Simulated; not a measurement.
**HCl2 (doublet): one geometry, many settings at distance Cl1–H2 along a hydrogen transfer = 1.883 Å**

What do other methods and options give for HCl2 (doublet) at this geometry, and how long do they take?

Program: an electronic-structure code, Gaussian basis. Level of theory: the settings change from run to run. These are calculated values, not measurements.

9 further runs of the same task are left out: 1 for a mislabelled method, 8 that didn't finish.

### 1 The system

The geometry derives from fragments relaxed apart (PBE0/def2-TZVP) and kept rigid, so it is no stationary point. A hydrogen atom is moved between rigid fragments.

3 atoms, charge 0, spin multiplicity 2.

Atoms are counted from 1 here; the program's logs count them from 0.

Bond lengths: H2–Cl3 1.451 Å.

### 2 NEVPT2(1,4)/cc-pVDZ

in.yaml reads:

```yaml
crystal:
  periodic: [false, false, false]
  atoms:
    - {symbol: Cl, position_ang: [0.000000, 0.000000, -1.739000]}
    - {symbol: H, position_ang: [0.000000, 0.000000, 0.144000]}
    - {symbol: Cl, position_ang: [0.000000, 0.000000, 1.595000]}
basis:
  gaussian: {orbitals: cc-pVDZ}
magnetization: {spin_polarized: false, initial_magnetization: 1}
correlation: {method: sc_nevpt2, electrons: all, active_space: {window: {electrons: 1, orbitals: 4}}}
```

On the command line:

```console
$ dft run in.yaml --threads 1 --pin off --events-out ev --progress --plain --max-ram 2393MiB
```

What it wrote:

```text
Functional definition: HF
  name "HF"
  cite "Fock, Z. Phys. 61, 126 (1930) doi:10.1007/BF01340294"
  parent pbe
  exchange = exact_x
  correlation = 0
434 factors; integrals over basis functions are off by at most 1.8e-3 eV
mean field evaluation 1: about -25020.5963 eV, gradient 1.1e1 eV
mean field evaluation 2: about -25020.6062 eV, gradient 1.1e1 eV
mean field evaluation 4: about -25021.5115 eV, gradient 1.5e0 eV
mean field evaluation 8: about -25021.5411 eV, gradient 1.4e-4 eV
mean field evaluation 16: about -25021.5545 eV, gradient 3.6e-1 eV
mean field evaluation 32: about -25021.5411 eV, gradient 2.2e-3 eV
mean field evaluation 64: about -25015.7783 eV, gradient 3.2e1 eV
mean field evaluation 96: about -25019.7133 eV, gradient 2.6e-6 eV
mean field evaluation 128: about -25019.4605 eV, gradient 6.3e0 eV
mean field evaluation 160: about -25021.6325 eV, gradient 4.3e0 eV
mean field evaluation 192: about -25021.5411 eV, gradient 2.6e-6 eV
mean field -25021.72100211 eV, -919.5312864959 hartree, gradient 3.1e-6 eV, S^2 0.750000; 13 other end points of the search recorded, 0 dependent functions left out
reference -25021.72100211 eV, -919.5312864959 hartree; 18, 17 occupied and 23, 24 virtual orbitals, 434 factors
state -25021.72100211 eV, -919.5312864959 hartree
state -25021.72100211 eV, -919.5312864959 hartree; corrected -25029.30187813 eV, -919.8098785512 hartree
WARN: 3 active orbitals are nearly empty or full. The corrections depend on them more than the energy does, and are more stable in an active space without them
Total energy: -25029.30187813 eV, -919.8098785512 hartree
```

Wall time 4.1 s (1 thread of Arm Neoverse V2, shared host).

From the report: 2 determinants; active occupations 1.00, 0.00, 0.00, 0.00. The report marks this result as in doubt.

### 3 HF/6-31++G**

Edit in.yaml of step 2 so:

```diff
@@ -7,4 +7,5 @@
 basis:
-  gaussian: {orbitals: cc-pVDZ}
+  gaussian: {orbitals: "6-31++G**"}
 magnetization: {spin_polarized: false, initial_magnetization: 1}
-correlation: {method: sc_nevpt2, electrons: all, active_space: {window: {electrons: 1, orbitals: 4}}}
+hamiltonian: {xc: hf}
+output: {orbitals: {seedname: orbitals}}
```

The command is unchanged.

What it wrote:

```text
Functional definition: HF
  name "HF"
  cite "Fock, Z. Phys. 61, 126 (1930) doi:10.1007/BF01340294"
  parent pbe
  exchange = exact_x
  correlation = 0
445 factors; integrals over basis functions are off by at most 1.4e-3 eV
mean field evaluation 1: about -25019.3038 eV, gradient 1.1e1 eV
mean field evaluation 2: about -25019.3085 eV, gradient 1.1e1 eV
mean field evaluation 4: about -25020.2589 eV, gradient 1.5e0 eV
mean field evaluation 8: about -25020.2860 eV, gradient 1.3e-4 eV
mean field evaluation 16: about -25020.3000 eV, gradient 3.5e-1 eV
mean field evaluation 32: about -25020.4755 eV, gradient 7.2e-6 eV
mean field evaluation 64: about -25020.2718 eV, gradient 1.4e0 eV
mean field evaluation 96: about -25019.1957 eV, gradient 1.1e1 eV
mean field -25020.47552902 eV, -919.4855162041 hartree, gradient 3.3e-6 eV, S^2 0.750000; 4 other end points of the search recorded, 0 dependent functions left out
reference -25020.47552902 eV, -919.4855162041 hartree; 18, 17 occupied and 34, 35 virtual orbitals, 445 factors
Total energy: -25020.47552902 eV, -919.4855162041 hartree
```

It took 0.81 s on 1 thread of Arm Neoverse V2, shared host.

### 4 NEVPT2(1,6)/def2-mTZVP

Edit in.yaml of step 3 so:

```diff
@@ -7,5 +7,5 @@
 basis:
-  gaussian: {orbitals: "6-31++G**"}
+  gaussian: {orbitals: def2-mTZVP}
 magnetization: {spin_polarized: false, initial_magnetization: 1}
-hamiltonian: {xc: hf}
-output: {orbitals: {seedname: orbitals}}
+correlation: {method: sc_nevpt2, electrons: valence, active_space: {window: {electrons: 1, orbitals: 6}}}
+scf: {lower_state_search: off}
```

Same command.

What it wrote, shortened:

```text
Functional definition: HF
  name "HF"
  cite "Fock, Z. Phys. 61, 126 (1930) doi:10.1007/BF01340294"
  parent pbe
[...]
407 factors; integrals over basis functions are off by at most 8.7e-4 eV
[...]
mean field -25021.55559348 eV, -919.5252078407 hartree, gradient 1.2e-6 eV, S^2 0.750000; 0 other end points of the search recorded, 0 dependent functions left out
reference -25021.55559348 eV, -919.5252078407 hartree; 18, 17 occupied and 29, 30 virtual orbitals, 407 factors
state -25021.71802638 eV, -919.5311771400 hartree
state -25021.71802638 eV, -919.5311771400 hartree; corrected -25029.06231131 eV, -919.8010746327 hartree
WARN: 5 active orbitals are nearly empty or full. The corrections depend on them more than the energy does, and are more stable in an active space without them
Total energy: -25029.06231131 eV, -919.8010746327 hartree
Checks for a lower state left out: stability, starts, cluster_reference, orbital_swaps, neighbouring_geometries, increment
```

Wall time 1.1 s (1 thread of Arm Neoverse V2, shared host).

From the report: 3 determinants; active occupations 1.00, 0.00, 0.00, 0.00, 0.00, 0.00. The report marks this result as in doubt.

### 5 The runs in one table

 † marks a result that the program doubts.

```
                   level  correlated  functions  energy (eV)    time
   NEVPT2(1,4)/cc-pVDZ †         all         41  -25029.3019   4.1 s
            HF/6-31++G**                     52  -25020.4755  0.81 s
NEVPT2(1,6)/def2-mTZVP †     valence         47  -25029.0623   1.1 s
```

### 6 Outcome

| quantity | value |
| --- | --- |
| runs | 3 |
| quickest | HF/6-31++G**, 0.81 s |
| slowest | NEVPT2(1,4)/cc-pVDZ †, 4.1 s |

**Reading.** Total energies in different bases, with other cores or another treatment of relativity can't be set against each other. NEVPT2(1,4)/cc-pVDZ † took 5 times as long as HF/6-31++G**; the jobs differ in more than the method.
